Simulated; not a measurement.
# C₃H₅NO: one molecule under many settings

How do the results and run time of C₃H₅NO respond when the settings are drawn wide?

Method: the settings change from run to run; program: unnamed code, Gaussian basis.

**1. The relaxed structure**

An earlier PBE0-D4 in a triple-zeta def2 set relaxation fixed the geometry.

SMILES `CC(N)=C=O`, 10 atoms, charge 0, spin multiplicity 1.

Atoms are counted from 1 here; the program's logs count them from 0.

Bond lengths: C1–C2 1.495 Å, C1–H6 1.094 Å, C1–H7 1.094 Å, C1–H8 1.092 Å, C2–N3 1.431 Å, C2–C4 1.316 Å, N3–H9 1.010 Å, N3–H10 1.010 Å, C4–O5 1.163 Å. Angles: C2–C1–H6 110.5°, C2–C1–H7 110.5°, C2–C1–H8 111.6°, H6–C1–H7 107.7°, H6–C1–H8 108.2°, H7–C1–H8 108.2°, C1–C2–N3 119.5°, C1–C2–C4 122.2°, N3–C2–C4 118.3°, C2–N3–H9 113.8°, C2–N3–H10 113.8°, H9–N3–H10 109.6°, C2–C4–O5 178.1°.

**2. B3LYP/cc-pVDZ**

Set apart from the defaults: charge +1, multiplicity 2, a grid of angular degree 23, D3(BJ) with three-body dispersion.

in.yaml reads:

```yaml
crystal:
  periodic: [false, false, false]
  atoms:
    - {symbol: C, position_ang: [-1.135719, -0.513737, 0.393016]}
    - {symbol: C, position_ang: [0.121529, 0.099707, -0.134915]}
    - {symbol: N, position_ang: [1.335142, -0.025379, 0.613052]}
    - {symbol: C, position_ang: [0.155154, 0.757714, -1.274027]}
    - {symbol: O, position_ang: [0.221945, 1.344724, -2.276004]}
    - {symbol: H, position_ang: [-1.386571, -0.093249, 1.371671]}
    - {symbol: H, position_ang: [-1.012868, -1.594014, 0.516980]}
    - {symbol: H, position_ang: [-1.980174, -0.341821, -0.277800]}
    - {symbol: H, position_ang: [2.058682, -0.541213, 0.132568]}
    - {symbol: H, position_ang: [1.706079, 0.856168, 0.938359]}
basis:
  gaussian: {orbitals: cc-pVDZ, final_grid: {core_spheres: 8, valence_spheres: 7, degree: 23}}
total_charge: 1
magnetization: {spin_polarized: true, initial_magnetization: 1}
hamiltonian: {xc: {name: B3LYP}, dispersion: d3bjatm}
```

On the command line:

```
> dft run in.yaml --threads 2 --pin off --events-out ev --progress --plain --max-ram 4352MiB
```

Standard output:

```text
Functional definition: B3LYP
  name "B3LYP"
  cite "Stephens, Devlin, Chabalowski & Frisch, J. Phys. Chem. 98, 11623 (1994) doi:10.1021/j100096a001"
  cite "Becke, Phys. Rev. A 38, 3098 (1988) doi:10.1103/PhysRevA.38.3098"
  cite "Lee, Yang & Parr, Phys. Rev. B 37, 785 (1988) doi:10.1103/PhysRevB.37.785"
  cite "Vosko, Wilk & Nusair, Can. J. Phys. 58, 1200 (1980) doi:10.1139/p80-159"
  parameter a0 = 0.2
  parameter ax = 0.72
  parameter ac = 0.81
  exchange = (1 - a0 - ax)*slater_x + ax*b88_x + a0*exact_x
  correlation = (1 - ac)*vwn_rpa_c + ac*lyp_c
872 factors; integrals over basis functions are off by at most 1.2e-3 eV
mean field evaluation 1: about -6708.5580 eV, gradient 5.3e1 eV
mean field evaluation 2: about -6686.5884 eV, gradient 8.2e1 eV
mean field evaluation 4: about -6719.6518 eV, gradient 7.2e0 eV
mean field evaluation 8: about -6719.8644 eV, gradient 4.1e-1 eV
mean field evaluation 16: about -6720.1168 eV, gradient 1.7e-3 eV
mean field -6720.11684057 eV, -246.9597388323 hartree, gradient 1.6e-5 eV, S^2 0.755799; 2 other end points of the search recorded, 0 dependent functions left out
reference -6720.11703961 eV, -246.9597461467 hartree; 19, 18 occupied and 76, 77 virtual orbitals, 872 factors
Total energy: -6720.42377087 eV, -246.9710183127 hartree
```

Run time: 2.4 s. Hardware: 2 threads of Arm Neoverse V1, shared host.

⟨S²⟩ 0.756.

**3. LC-wPBE/def2-TZVP**

Options: finite nuclei.

Changes to in.yaml since step 2:

```diff
@@ -14,5 +14,3 @@
 basis:
-  gaussian: {orbitals: cc-pVDZ, final_grid: {core_spheres: 8, valence_spheres: 7, degree: 23}}
-total_charge: 1
-magnetization: {spin_polarized: true, initial_magnetization: 1}
-hamiltonian: {xc: {name: B3LYP}, dispersion: d3bjatm}
+  gaussian: {orbitals: def2-TZVP, nuclear_model: gaussian}
+hamiltonian: {xc: {name: LC-wPBE}}
```

The command is unchanged.

Standard output (excerpt; [...] marks lines left out):

```text
Functional definition: LC-wPBE
  name "LC-wPBE"
  cite "Vydrov & Scuseria, J. Chem. Phys. 125, 234109 (2006) doi:10.1063/1.2409292"
  cite "Heyd & Scuseria, J. Chem. Phys. 120, 7274 (2004) doi:10.1063/1.1668634"
  cite "Ernzerhof & Perdew, J. Chem. Phys. 109, 3313 (1998) doi:10.1063/1.476928"
  cite "Perdew, Burke & Ernzerhof, Phys. Rev. Lett. 77, 3865 (1996) doi:10.1103/PhysRevLett.77.3865"
  parent pbe
[...]
1066 factors; their error is unknown
336 factors; integrals over basis functions are off by at most 1.4e-5 eV
[...]
mean field -6726.48236209 eV, -247.1936674334 hartree, gradient 4.5e-5 eV, S^2 0.000000; 0 other end points of the search recorded, 0 dependent functions left out
reference -6726.48236210 eV, -247.1936674337 hartree; 19, 19 occupied and 166, 166 virtual orbitals, 1066 factors
Total energy: -6726.48236210 eV, -247.1936674337 hartree
```

Run time: 2.9 s. Hardware: 2 threads of Arm Neoverse V1, shared host.

**4. revPBE0/def2-mTZVPP**

Options: density fitting with cc-pVTZ-jkfit, a grid of angular degree 11, D4 dispersion.

Changes to in.yaml since step 3:

```diff
@@ -14,3 +14,3 @@
 basis:
-  gaussian: {orbitals: def2-TZVP, nuclear_model: gaussian}
-hamiltonian: {xc: {name: LC-wPBE}}
+  gaussian: {orbitals: def2-mTZVPP, fitting: {mean_field: cc-pVTZ-jkfit}, final_grid: {core_spheres: 5, valence_spheres: 4, degree: 11}}
+hamiltonian: {xc: {name: revPBE0}, dispersion: d4}
```

Same command.

Standard output (excerpt; [...] marks lines left out):

```text
Functional definition: revPBE0
  name "revPBE0"
  cite "Zhang & Yang, Phys. Rev. Lett. 80, 890 (1998) doi:10.1103/PhysRevLett.80.890"
  cite "Adamo & Barone, J. Chem. Phys. 110, 6158 (1999) doi:10.1063/1.478522"
  cite "Perdew, Burke & Ernzerhof, Phys. Rev. Lett. 77, 3865 (1996) doi:10.1103/PhysRevLett.77.3865"
[...]
545 factors; integrals over basis functions are off by at most 1.9e-1 eV
[...]
mean field -6727.49862576 eV, -247.2310144343 hartree, gradient 3.2e-5 eV, S^2 0.000000; 0 other end points of the search recorded, 0 dependent functions left out
reference -6727.49865309 eV, -247.2310154388 hartree; 19, 19 occupied and 111, 111 virtual orbitals, 545 factors
Total energy: -6727.89289306 eV, -247.2455034905 hartree
```

It took 1.1 s on 2 threads of Arm Neoverse V1, shared host.

**5. B2GP-PLYP/def2-TZVP**

Changes to in.yaml since step 4:

```diff
@@ -14,3 +14,3 @@
 basis:
-  gaussian: {orbitals: def2-mTZVPP, fitting: {mean_field: cc-pVTZ-jkfit}, final_grid: {core_spheres: 5, valence_spheres: 4, degree: 11}}
-hamiltonian: {xc: {name: revPBE0}, dispersion: d4}
+  gaussian: {orbitals: def2-TZVP}
+hamiltonian: {xc: {name: B2GP-PLYP}}
```

Same command.

Standard output (excerpt; [...] marks lines left out):

```text
Functional definition: B2GP-PLYP
  name "B2GP-PLYP"
  cite "Karton, Tarnopolsky, Lamère, Schatz & Martin, J. Phys. Chem. A 112, 12868 (2008) doi:10.1021/jp801805p"
  cite "Becke, Phys. Rev. A 38, 3098 (1988) doi:10.1103/PhysRevA.38.3098"
  cite "Lee, Yang & Parr, Phys. Rev. B 37, 785 (1988) doi:10.1103/PhysRevB.37.785"
[...]
1255 factors; integrals over basis functions are off by at most 1.2e-3 eV
[...]
mean field -6713.83584774 eV, -246.7289166031 hartree, gradient 6.6e-6 eV, S^2 0.000000; 0 other end points of the search recorded, 0 dependent functions left out
5 core orbitals not correlated: weight in the atoms' cores, before any rotation towards them, 1.000 or more for the frozen orbitals, at most 0.000 for the correlated occupied ones
reference -6713.83596838 eV, -246.7289210363 hartree; 14, 14 occupied and 166, 166 virtual orbitals, 1255 factors
second order -28.49853330 eV of doubles, -0.00000000 eV of singles
Total energy: -6724.09544036 eV, -247.1059496777 hartree
```

Wall time 6 s (2 threads of Arm Neoverse V1, shared host).

**6. PBE-QIDH/def2-TZVP**

Set apart from the defaults: multiplicity 3, atoms shaken by 0.08 Å, density fitting with def2-universal-jkfit.

in.yaml reads:

```yaml
crystal:
  periodic: [false, false, false]
  atoms:
    - {symbol: C, position_ang: [-1.190706, -0.403594, 0.535680]}
    - {symbol: C, position_ang: [0.174485, 0.028133, -0.127463]}
    - {symbol: N, position_ang: [1.317514, -0.032377, 0.698530]}
    - {symbol: C, position_ang: [0.300520, 0.658316, -1.214598]}
    - {symbol: O, position_ang: [0.175990, 1.326928, -2.112063]}
    - {symbol: H, position_ang: [-1.454757, -0.145597, 1.238463]}
    - {symbol: H, position_ang: [-1.070730, -1.510474, 0.309734]}
    - {symbol: H, position_ang: [-2.023582, -0.316532, -0.232509]}
    - {symbol: H, position_ang: [1.905431, -0.491369, -0.028555]}
    - {symbol: H, position_ang: [1.604511, 0.863265, 0.939107]}
basis:
  gaussian: {orbitals: def2-TZVP, fitting: {mean_field: def2-universal-jkfit}}
magnetization: {spin_polarized: true, initial_magnetization: 2}
hamiltonian: {xc: {name: PBE-QIDH}}
```

Launched as before.

Standard output (excerpt; [...] marks lines left out):

```text
Functional definition: PBE-QIDH
  name "PBE-QIDH"
  cite "Brémond, Sancho-García, Pérez-Jiménez & Adamo, J. Chem. Phys. 141, 031101 (2014) doi:10.1063/1.4890314"
  cite "Perdew, Burke & Ernzerhof, Phys. Rev. Lett. 77, 3865 (1996) doi:10.1103/PhysRevLett.77.3865"
[...]
469 factors; integrals over basis functions are off by at most 8.8e-1 eV
[...]
mean field -6705.92933912 eV, -246.4383577705 hartree, gradient 8.5e-6 eV, S^2 2.023004; 0 other end points of the search recorded, 0 dependent functions left out
5 core orbitals not correlated: weight in the atoms' cores, before any rotation towards them, 1.000 or more for the frozen orbitals, at most 0.000 for the correlated occupied ones
reference -6705.92935011 eV, -246.4383581743 hartree; 15, 13 occupied and 165, 167 virtual orbitals, 469 factors
second order -26.66551008 eV of doubles, -0.00000000 eV of singles
Total energy: -6714.81785347 eV, -246.7650046480 hartree
```

Wall time 6.5 s (2 threads of Arm Neoverse V1, shared host).

⟨S²⟩ 2.023.

**7. B3LYP/pcseg-2**

Set apart from the defaults: atoms shaken by 0.08 Å, a grid of angular degree 47, D3(BJ) dispersion, high accuracy.

in.yaml reads:

```yaml
crystal:
  periodic: [false, false, false]
  atoms:
    - {symbol: C, position_ang: [-1.103972, -0.473832, 0.450096]}
    - {symbol: C, position_ang: [-0.033755, 0.033576, -0.120611]}
    - {symbol: N, position_ang: [1.285038, 0.133671, 0.624807]}
    - {symbol: C, position_ang: [0.192968, 0.787434, -1.350327]}
    - {symbol: O, position_ang: [0.200943, 1.366639, -2.269612]}
    - {symbol: H, position_ang: [-1.349784, -0.075187, 1.449830]}
    - {symbol: H, position_ang: [-0.930734, -1.600828, 0.493778]}
    - {symbol: H, position_ang: [-1.953089, -0.422771, -0.332726]}
    - {symbol: H, position_ang: [1.930797, -0.607521, 0.176056]}
    - {symbol: H, position_ang: [1.774735, 0.736128, 1.020532]}
basis:
  gaussian: {orbitals: pcseg-2, final_grid: {core_spheres: 20, valence_spheres: 16, degree: 47}}
hamiltonian: {xc: {name: B3LYP}, dispersion: d3bj}
accuracy: high
```

Launched as before.

Standard output (excerpt; [...] marks lines left out):

```text
Functional definition: B3LYP
  name "B3LYP"
  cite "Stephens, Devlin, Chabalowski & Frisch, J. Phys. Chem. 98, 11623 (1994) doi:10.1021/j100096a001"
  cite "Becke, Phys. Rev. A 38, 3098 (1988) doi:10.1103/PhysRevA.38.3098"
  cite "Lee, Yang & Parr, Phys. Rev. B 37, 785 (1988) doi:10.1103/PhysRevB.37.785"
  cite "Vosko, Wilk & Nusair, Can. J. Phys. 58, 1200 (1980) doi:10.1139/p80-159"
[...]
3967 factors; integrals over basis functions are off by at most 8.2e-9 eV
[...]
mean field -6728.21651402 eV, -247.2573963411 hartree, gradient 2.2e-8 eV, S^2 0.000000; 0 other end points of the search recorded, 0 dependent functions left out
reference -6728.21655932 eV, -247.2573980060 hartree; 19, 19 occupied and 201, 201 virtual orbitals, 3967 factors
Total energy: -6728.52350249 eV, -247.2686779595 hartree
```

Wall time 22 s (2 threads of Arm Neoverse V1, shared host); peak memory 1.3 GiB.

**8. r2SCAN50/STO-3G**

Set apart from the defaults: finite nuclei.

in.yaml reads:

```yaml
crystal:
  periodic: [false, false, false]
  atoms:
    - {symbol: C, position_ang: [-1.135719, -0.513737, 0.393016]}
    - {symbol: C, position_ang: [0.121529, 0.099707, -0.134915]}
    - {symbol: N, position_ang: [1.335142, -0.025379, 0.613052]}
    - {symbol: C, position_ang: [0.155154, 0.757714, -1.274027]}
    - {symbol: O, position_ang: [0.221945, 1.344724, -2.276004]}
    - {symbol: H, position_ang: [-1.386571, -0.093249, 1.371671]}
    - {symbol: H, position_ang: [-1.012868, -1.594014, 0.516980]}
    - {symbol: H, position_ang: [-1.980174, -0.341821, -0.277800]}
    - {symbol: H, position_ang: [2.058682, -0.541213, 0.132568]}
    - {symbol: H, position_ang: [1.706079, 0.856168, 0.938359]}
basis:
  gaussian: {orbitals: STO-3G, nuclear_model: gaussian}
hamiltonian: {xc: {name: r2SCAN50}}
output: {forces: true}
```

Same command.

Standard output (excerpt; [...] marks lines left out):

```text
Functional definition: r2SCAN50
  name "r2SCAN50"
  cite "Bursch, Neugebauer, Ehlert & Grimme, J. Chem. Phys. 156, 134105 (2022) doi:10.1063/5.0086040"
  cite "Furness, Kaplan, Ning, Perdew & Sun, J. Phys. Chem. Lett. 11, 8208 (2020) doi:10.1021/acs.jpclett.0c02405"
  cite "Furness, Kaplan, Ning, Perdew & Sun, J. Phys. Chem. Lett. 11, 9248 (2020) doi:10.1021/acs.jpclett.0c03077"
  parent r2scan
[...]
418 factors; integrals over basis functions are off by at most 5.1e-5 eV
[...]
mean field -6636.34255532 eV, -243.8810906333 hartree, gradient 2.0e-5 eV, S^2 0.000000; 0 other end points of the search recorded, 0 dependent functions left out
[...]
reference -6636.34255838 eV, -243.8810907459 hartree; 19, 19 occupied and 11, 11 virtual orbitals, 418 factors
Total energy: -6636.34255838 eV, -243.8810907459 hartree
Atom 0 at    -1.135719    -0.513737     0.393016 Å, force    -0.704874    -0.359651     0.325157 eV/Å
Atom 1 at     0.121529     0.099707    -0.134915 Å, force     0.294950     0.388580    -0.553877 eV/Å
Atom 2 at     1.335142    -0.025379     0.613052 Å, force    -0.801908    -0.806376     1.050447 eV/Å
Atom 3 at     0.155154     0.757714    -1.274027 Å, force    -0.545174    -2.118628     3.486723 eV/Å
Atom 4 at     0.221945     1.344724    -2.276004 Å, force     0.311416     2.270918    -3.854614 eV/Å
Atom 5 at    -1.386571    -0.093249     1.371671 Å, force     0.009894    -0.096661    -0.114945 eV/Å
Atom 6 at    -1.012868    -1.594014     0.516980 Å, force    -0.049933     0.140515     0.020070 eV/Å
Atom 7 at    -1.980174    -0.341821    -0.277800 Å, force     0.158562    -0.002759     0.073243 eV/Å
Atom 8 at     2.058682    -0.541213     0.132568 Å, force     0.852660    -0.457306    -0.648751 eV/Å
Atom 9 at     1.706079     0.856168     0.938359 Å, force     0.474407     1.041368     0.216547 eV/Å
Dipole moment:     0.115253     0.052109    -0.037993 e Å
```

It took 1.6 s on 2 threads of Arm Neoverse V1, shared host.

Largest force 4.485 eV/Å, dipole 0.63 D.

**9. PBE/def2-TZVPD**

Options: charge +1, multiplicity 2, D3(BJ) with three-body dispersion, high accuracy, the search for lower states set to light.

Changes to in.yaml since step 8:

```diff
@@ -14,4 +14,7 @@
 basis:
-  gaussian: {orbitals: STO-3G, nuclear_model: gaussian}
-hamiltonian: {xc: {name: r2SCAN50}}
-output: {forces: true}
+  gaussian: {orbitals: def2-TZVPD}
+total_charge: 1
+magnetization: {spin_polarized: true, initial_magnetization: 1}
+hamiltonian: {xc: {name: PBE}, dispersion: d3bjatm}
+accuracy: high
+scf: {lower_state_search: light}
```

Launched as before.

Standard output:

```text
Functional definition: PBE
  name "PBE"
  cite "Perdew, Burke & Ernzerhof, Phys. Rev. Lett. 77, 3865 (1996) doi:10.1103/PhysRevLett.77.3865"
  parent pbe
  parameter kappa = 0.804
  parameter beta = 0.06672455060314922
  exchange = pbe_x(kappa = kappa, mu = beta*pi^2/3)
  correlation = pbe_c(beta = beta)
3785 factors; integrals over basis functions are off by at most 3.8e-9 eV
mean field evaluation 1: about -6696.4602 eV, gradient 6.8e1 eV
mean field evaluation 2: about -6640.8093 eV, gradient 1.1e2 eV
mean field evaluation 4: about -6711.9455 eV, gradient 2.7e1 eV
mean field evaluation 8: about -6714.5619 eV, gradient 3.5e-1 eV
mean field evaluation 16: about -6714.5654 eV, gradient 3.8e-4 eV
mean field evaluation 32: about -6714.5232 eV, gradient 1.2e0 eV
mean field -6714.56540841 eV, -246.7557274632 hartree, gradient 2.9e-8 eV, S^2 0.753052; 3 other end points of the search recorded, 0 dependent functions left out
reference -6714.56541379 eV, -246.7557276608 hartree; 19, 18 occupied and 214, 215 virtual orbitals, 3785 factors
Total energy: -6714.74747126 eV, -246.7624181497 hartree
```

Run time: 30 s. Hardware: 2 threads of Arm Neoverse V1, shared host; peak memory 1.4 GiB.

⟨S²⟩ 0.753.

**10. revPBE/cc-pVTZ**

Options: finite nuclei.

Changes to in.yaml since step 9:

```diff
@@ -14,7 +14,4 @@
 basis:
-  gaussian: {orbitals: def2-TZVPD}
-total_charge: 1
-magnetization: {spin_polarized: true, initial_magnetization: 1}
-hamiltonian: {xc: {name: PBE}, dispersion: d3bjatm}
-accuracy: high
-scf: {lower_state_search: light}
+  gaussian: {orbitals: cc-pVTZ, nuclear_model: gaussian}
+hamiltonian: {xc: {name: revPBE}}
+output: {forces: true}
```

The command is unchanged.

Standard output (excerpt; [...] marks lines left out):

```text
Functional definition: revPBE
  name "revPBE"
  cite "Zhang & Yang, Phys. Rev. Lett. 80, 890 (1998) doi:10.1103/PhysRevLett.80.890"
  cite "Perdew, Burke & Ernzerhof, Phys. Rev. Lett. 77, 3865 (1996) doi:10.1103/PhysRevLett.77.3865"
[...]
1134 factors; their error is unknown
[...]
mean field -6728.88966909 eV, -247.2821343337 hartree, gradient 1.3e-5 eV, S^2 0.000000; 0 other end points of the search recorded, 0 dependent functions left out
[...]
reference -6728.88971296 eV, -247.2821359459 hartree; 19, 19 occupied and 201, 201 virtual orbitals, 1134 factors
Total energy: -6728.88971296 eV, -247.2821359459 hartree
Atom 0 at    -1.135719    -0.513737     0.393016 Å, force    -0.136234    -0.070449     0.063689 eV/Å
Atom 1 at     0.121529     0.099707    -0.134915 Å, force    -0.206834    -0.169551     0.206800 eV/Å
Atom 2 at     1.335142    -0.025379     0.613052 Å, force     0.094735    -0.221382     0.425115 eV/Å
Atom 3 at     0.155154     0.757714    -1.274027 Å, force    -0.088563    -0.505734     0.851434 eV/Å
Atom 4 at     0.221945     1.344724    -2.276004 Å, force     0.144344     0.957481    -1.618716 eV/Å
Atom 5 at    -1.386571    -0.093249     1.371671 Å, force    -0.096002     0.084302     0.249831 eV/Å
Atom 6 at    -1.012868    -1.594014     0.516980 Å, force    -0.006094    -0.277081     0.044044 eV/Å
Atom 7 at    -1.980174    -0.341821    -0.277800 Å, force    -0.209051     0.025544    -0.136170 eV/Å
Atom 8 at     2.058682    -0.541213     0.132568 Å, force     0.314327    -0.160801    -0.186402 eV/Å
Atom 9 at     1.706079     0.856168     0.938359 Å, force     0.189372     0.337672     0.100374 eV/Å
Dipole moment:     0.136862    -0.066725     0.179330 e Å
```

Wall time 3.4 s (2 threads of Arm Neoverse V1, shared host).

Largest force 1.886 eV/Å, dipole 1.13 D.

**11. The runs in one table**

```
              level  charge  multiplicity  geometry  functions  energy (eV)   time
      B3LYP/cc-pVDZ       1             2   relaxed         95    -6720.424  2.4 s
  LC-wPBE/def2-TZVP       0             1   relaxed        185    -6726.482  2.9 s
revPBE0/def2-mTZVPP       0             1   relaxed        130    -6727.893  1.1 s
B2GP-PLYP/def2-TZVP       0             1   relaxed        185    -6724.095    6 s
 PBE-QIDH/def2-TZVP       0             3    shaken        185    -6714.818  6.5 s
      B3LYP/pcseg-2       0             1    shaken        220    -6728.524   22 s
    r2SCAN50/STO-3G       0             1   relaxed         30    -6636.343  1.6 s
     PBE/def2-TZVPD       1             2   relaxed        233    -6714.747   30 s
     revPBE/cc-pVTZ       0             1   relaxed        220    -6728.890  3.4 s
```

**12. Results**

```
                                         quantity                       value
                                             runs                           9
                                         quickest  revPBE0/def2-mTZVPP, 1.1 s
                                          slowest        PBE/def2-TZVPD, 30 s
spread of total energies, same state and geometry                     92.5 eV
                  dipole, same state and geometry              0.63 to 1.13 D
```

Run time spans a factor of 27, from revPBE0/def2-mTZVPP to PBE/def2-TZVPD. The jobs differ in tasks and options as well as level. Total energies of the same state differ by 93 eV between levels, so only differences within one level mean anything. At the PBE0-D4/def2-TZVP geometry and in the same state, other levels leave forces up to 4.48 eV/Å (r2SCAN50/STO-3G). The dipole changes by 78 % between the lowest and highest value.
